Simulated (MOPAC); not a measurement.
Input file for MOPAC: PM7 on BH3 (SMILES B), a point of a bond scan (R = 2.379 Å).

```
PM7 1SCF PRECISE CHARGE=0 THREADS=1
BH3

B      0.00000000 1     0.00000000 1     0.00000000 1
H     -0.25452550 1     2.36516710 1    -0.00289016 1
H     -0.96039555 1    -0.70151079 1    -0.01499152 1
H      1.08765831 1    -0.48107276 1     0.01643660 1
```

Program output:

```
*******************************************************************************
 **                                                                           **
 **                              MOPAC v23.2.5                                **
 **                                                                           **
 *******************************************************************************
 ** MOPAC's Digital Object Identifier: https://doi.org/10.5281/zenodo.6511958 **
 **                                                                           **
 ** Please cite the open-source release paper for use of this MOPAC version:  **
 ** J. E. Moussa and J. J. P. Stewart (2026)                                  **
 ** MOPAC: An open-source semiempirical molecular orbital program             **
 ** J. Open Source Softw., 11(119), 8025, https://doi.org/10.21105/joss.08025 **
 *******************************************************************************

                              PM7 CALCULATION RESULTS

 *******************************************************************************
 *  PM7        - The PM7 Hamiltonian to be used
 *
 *
 *
 *                 CHARGE ON SYSTEM = 0
 *
 *
 *
 *  PRECISE    - TIGHTER CRITERIA TO BE USED
 *  1SCF       - DO 1 SCF AND THEN STOP
 *  THREADS=1  - MULTI-THREADING NOT USED
 *  T=         - A TIME OF 172800.0 SECONDS REQUESTED
 *  DUMP=N     - RESTART FILE WRITTEN EVERY 7200.0 SECONDS REQUESTED
 *******************************************************************************
PM7 1SCF PRECISE CHARGE=0 THREADS=1
 BH3

   ATOM   CHEMICAL          X               Y               Z
  NUMBER   SYMBOL      (ANGSTROMS)     (ANGSTROMS)     (ANGSTROMS)

     1       B          0.00000000  *   0.00000000  *   0.00000000  *
     2       H         -0.25452550  *   2.36516710  *  -0.00289016  *
     3       H         -0.96039555  *  -0.70151079  *  -0.01499152  *
     4       H          1.08765831  *  -0.48107276  *   0.01643660  *



          CARTESIAN COORDINATES

    NO.       ATOM           X           Y           Z

     1         B          0.0000      0.0000      0.0000
     2         H         -0.2545      2.3652     -0.0029
     3         H         -0.9604     -0.7015     -0.0150
     4         H          1.0877     -0.4811      0.0164

 General Reference for PM7:
 "Optimization of Parameters for Semiempirical Methods VI: More Modifications to the
 NDDO Approximations and Re-optimization of Parameters", J. J. P. Stewart, J. Mol. Mod., 1:32, 19 (2013)
 https://link.springer.com/article/10.1007/s00894-012-1667-x

           Empirical Formula: H3 B  =     4 atoms



      MOLECULAR POINT GROUP   :   C2v


      RHF CALCULATION, NO. OF DOUBLY OCCUPIED LEVELS = 3


 -------------------------------------------------------------------------------
 PM7 1SCF PRECISE CHARGE=0 THREADS=1
 BH3



     1SCF WAS SPECIFIED, SO BFGS WAS NOT USED
     SCF FIELD WAS ACHIEVED


                              PM7 CALCULATION
                                                       MOPAC v23.2.5 Linux




          FINAL HEAT OF FORMATION =        141.02066 KCAL/MOL =     590.03046 KJ/MOL


          COSMO AREA              =         65.51 SQUARE ANGSTROMS
          COSMO VOLUME            =         45.36 CUBIC ANGSTROMS

          IONIZATION POTENTIAL    =          8.059574 EV
          HOMO LUMO ENERGIES (EV) =         -8.060 -0.271
          NO. OF FILLED LEVELS    =          3
          MOLECULAR WEIGHT        =         13.8337         POINT GROUP:  C2v

          MOLECULAR DIMENSIONS (Angstroms)

            Atom       Atom       Distance
            H     3    H     2     3.14689
            H     4    H     2     1.94663
            H     4    B     1     0.00000


          SCF CALCULATIONS        =          1





   ATOM   CHEMICAL          X               Y               Z
  NUMBER   SYMBOL      (ANGSTROMS)     (ANGSTROMS)     (ANGSTROMS)

     1       B          0.00000000  *   0.00000000  *   0.00000000  *
     2       H         -0.25452550  *   2.36516710  *  -0.00289016  *
     3       H         -0.96039555  *  -0.70151079  *  -0.01499152  *
     4       H          1.08765831  *  -0.48107276  *   0.01643660  *

                             CARTESIAN COORDINATES

   1    B        0.000000000     0.000000000     0.000000000
   2    H       -0.254525500     2.365167100    -0.002890160
   3    H       -0.960395550    -0.701510790    -0.014991520
   4    H        1.087658310    -0.481072760     0.016436600


           Empirical Formula: H3 B  =     4 atoms



      MOLECULAR POINT GROUP   :   C2v


                  EIGENVALUES
 -14.56834 -11.85196  -8.05957  -0.27144  -0.10845   4.14669   5.95161


              NET ATOMIC CHARGES AND DIPOLE CONTRIBUTIONS

  ATOM NO.   TYPE          CHARGE      No. of ELECS.   s-Pop       p-Pop
    1          B          -0.025795        3.0258     0.87813     2.14766
    2          H           0.047610        0.9524     0.95239
    3          H          -0.010907        1.0109     1.01091
    4          H          -0.010907        1.0109     1.01091
 DIPOLE           X         Y         Z       TOTAL
 POINT-CHG.    -0.065     0.603    -0.001     0.606
 HYBRID         0.017    -0.160     0.000     0.161
 SUM           -0.048     0.443    -0.001     0.445


          ATOMIC ORBITAL ELECTRON POPULATIONS

     Atom    s        px        py        pz
    1  B   0.87813   1.08976   1.05764   0.00026
    2  H   0.95239
    3  H   1.01091
    4  H   1.01091

 **********************
 *                    *
 * JOB ENDED NORMALLY *
 *                    *
 **********************




 == MOPAC DONE ==
```

The run finished.

Cost: very roughly 0.020 core-seconds.
